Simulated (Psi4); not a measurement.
# SVWN5/cc-pVTZ run of CS (carbon monosulfide)

Aim: the vertical ionisation energy of CS (carbon monosulfide) at SVWN5/cc-pVTZ, from 2 runs. 

Program for the calculation: Psi4 1.11.

7 further runs of the same task are left out: 5 that didn't finish, 2 set aside as unsound or not needed.

**Experimental background.**

NIST CCCBDB quotes, for the gas: dipole moment 1.98 D.

How close the calculation comes is told below.

## Step 1: Starting point

CS has 2 atoms, charge 0, and is taken as a singlet. SMILES: `[C-]#[S+]`. The bond length is the measured one.

Bond lengths: C1–S2 1.535 Å.

## Step 2: The energy at SVWN5/cc-pVTZ

Contents of input.dat:

```
memory 1.6 GB

molecule m {
  C      0.000000     0.000000     0.000000
  S      0.000000     0.000000     1.534941
  symmetry c1
}

set basis cc-pVTZ
set puream true
set e_convergence 1e-09
set d_convergence 1e-08
set scf_type pk
set dft_radial_points 99
set dft_spherical_points 590

E, wfn = energy('scf', dft_functional={"name": "SVWN5", "x_functionals": {"LDA_X": {}}, "c_functionals": {"LDA_C_VWN": {}}}, return_wfn=True)
oeprop(wfn, 'QUADRUPOLE', 'DIPOLE', 'MULLIKEN_CHARGES', title='SCF')
```

Run with:

```console
$ psi4 -i input.dat -o output.dat -n 1
```

output.dat:

```text
[...]
  Running in c1 symmetry.
[...]
  Nuclear repulsion =   33.096394079199136
[...]
  Multiplicity = 1
[...]
  Nalpha       = 11
  Nbeta        = 11
[...]
    Number of basis functions: 64
[...]
   @RKS iter   1:  -434.24336335329969    2.18283e-03   1.12043e-02 DIIS/ADIIS
[...]
   @RKS iter  10:  -434.51856851849999   -1.77351e-11   6.15879e-09 DIIS
[...]
    Orbital Energies [Eh]
    ---------------------
    Doubly Occupied:
       1A    -87.797337     2A     -9.883790     3A     -7.700875
       4A     -5.753901     5A     -5.753901     6A     -5.752346
       7A     -0.769044     8A     -0.478111     9A     -0.332482
      10A     -0.332482    11A     -0.270197
[...]
  @RKS Final Energy:  -434.51856851849999
   => Energetics <=
    Nuclear Repulsion Energy =             33.0963940791991362
    One-Electron Energy =                -665.7590876777271660
    Two-Electron Energy =                 227.3316472226694600
    DFT Exchange-Correlation Energy =     -29.1875221426414377
    Empirical Dispersion Energy =           0.0000000000000000
    VV10 Nonlocal Energy =                  0.0000000000000000
    Total Energy =                       -434.5185685184999898
[...]
 Multipole Moments:
 ------------------------------------------------------------------------------------
     Multipole            Electronic (a.u.)      Nuclear  (a.u.)        Total (a.u.)
 ------------------------------------------------------------------------------------
 L = 1.  Multiply by 2.5417464519 to convert [e a0] to [Debye]
 Dipole X            :         -0.0000000            0.0000000           -0.0000000
 Dipole Y            :          0.0000000            0.0000000            0.0000000
 Dipole Z            :          0.7752335            0.0110540            0.7862874
 Magnitude           :                                                    0.7862874
 L = 2.  Multiply by 1.3450342976 to convert [e a0^2] to [Debye ang]
 Quadrupole XX       :        -13.4767027            0.0000000          -13.4767027
 Quadrupole XY       :         -0.0000000            0.0000000           -0.0000000
[...]
  Mulliken Charges: (a.u.)
   Center  Symbol    Alpha    Beta     Spin     Total
       1     C     3.09215  3.09215  0.00000 -0.18430
       2     S     7.90785  7.90785  0.00000  0.18430
   Total alpha = 11.00000, Total beta = 11.00000, Total charge = -0.00000
    Psi4 run time: 0:00:02.32
```

Run time: 3.3 s. Hardware: 1 thread of Intel Xeon 6975P-C (Granite Rapids), shared host; peak memory 0.49 GiB.

## Step 3: The doublet cation

Contents of calc.dat:

```
memory 1600 mb

molecule mol {
  1 2
  C      0.000000     0.000000     0.000000
  S      0.000000     0.000000     1.534941
  symmetry c1
}

set basis cc-pVTZ
set reference uks
set puream true
set e_convergence 1e-09
set d_convergence 1e-08
set scf_type pk
set dft_radial_points 99
set dft_spherical_points 590
set maxiter 200

energy_value = energy("scf", dft_functional={"name": "SVWN5", "x_functionals": {"LDA_X": {}}, "c_functionals": {"LDA_C_VWN": {}}})
print_variables()
```

Run with:

```console
$ psi4 calc.dat calc.out -n 1
```

calc.out:

```text
[...]
  Running in c1 symmetry.
[...]
  Nuclear repulsion =   33.096394079199136
[...]
  Multiplicity = 2
[...]
  Nalpha       = 11
  Nbeta        = 10
[...]
    Number of basis functions: 64
[...]
   @UKS iter   1:  -433.99983608894638    2.45710e-01   6.62411e-03 ADIIS/DIIS
[...]
   @UKS iter  12:  -434.09712813669842   -8.52651e-13   1.04874e-09 DIIS
[...]
   @S^2 Observed:                7.814305456E-01
[...]
    Orbital Energies [Eh]
    ---------------------
    Alpha Occupied:
       1A    -88.150846     2A    -10.276922     3A     -8.044289
       4A     -6.100684     5A     -6.096429     6A     -6.096429
       7A     -1.093422     8A     -0.802319     9A     -0.654871
      10A     -0.641137    11A     -0.641137
    Alpha Virtual:
      12A     -0.450054    13A     -0.450054    14A     -0.226012
      15A     -0.051740    16A     -0.015616    17A     -0.015616
      18A     -0.009807    19A     -0.009807    20A      0.020647
      21A      0.034655    22A      0.054253    23A      0.054253
      24A      0.105907    25A      0.105907    26A      0.320833
[...]
  @UKS Final Energy:  -434.09712813669842
   => Energetics <=
    Nuclear Repulsion Energy =             33.0963940791991362
    One-Electron Energy =                -658.3369600304234837
    Two-Electron Energy =                 220.0063975084482308
    DFT Exchange-Correlation Energy =     -28.8629596939223561
    Empirical Dispersion Energy =           0.0000000000000000
    VV10 Nonlocal Energy =                  0.0000000000000000
    Total Energy =                       -434.0971281366984158
[...]
 Multipole Moments:
 ------------------------------------------------------------------------------------
     Multipole            Electronic (a.u.)      Nuclear  (a.u.)        Total (a.u.)
 ------------------------------------------------------------------------------------
 L = 1.  Multiply by 2.5417464519 to convert [e a0] to [Debye]
 Dipole X            :         -0.0000000            0.0000000           -0.0000000
 Dipole Y            :          0.0000000            0.0000000            0.0000000
 Dipole Z            :         -0.2194620            0.0110540           -0.2084081
 Magnitude           :                                                    0.2084081
[...]
```

It took 4.2 s on 1 thread of Intel Xeon 6975P-C (Granite Rapids), shared host; peak memory 0.49 GiB.

## Step 4: Outcome

Level: SVWN5/cc-pVTZ.

```
                                          quantity          value
                          singlet CS: total energy  -434.51857 Eh
                         singlet CS: dipole moment         2.00 D
                           singlet CS: HOMO energy       -7.35 eV
                           singlet CS: LUMO energy       -3.48 eV
                         singlet CS: HOMO–LUMO gap        3.88 eV
                      doublet cation: total energy  -434.09713 Eh
doublet cation: HOMO energy (highest over α and β)      -17.11 eV
 doublet cation: LUMO energy (lowest over α and β)      -15.42 eV
                              doublet cation: ⟨S²⟩          0.781
vertical ionisation energy (to the doublet cation)      11.468 eV
```

In words: Removing an electron at fixed nuclei costs 11.47 eV (264 kcal/mol). −ε(HOMO) before ionisation, 7.35 eV, is 4.12 eV below this ionisation energy. At SVWN5/cc-pVTZ: Experiment gives 1.98 D for the dipole moment (NIST CCCBDB), so the computed value is 0.02 D (0.9 %) too high.
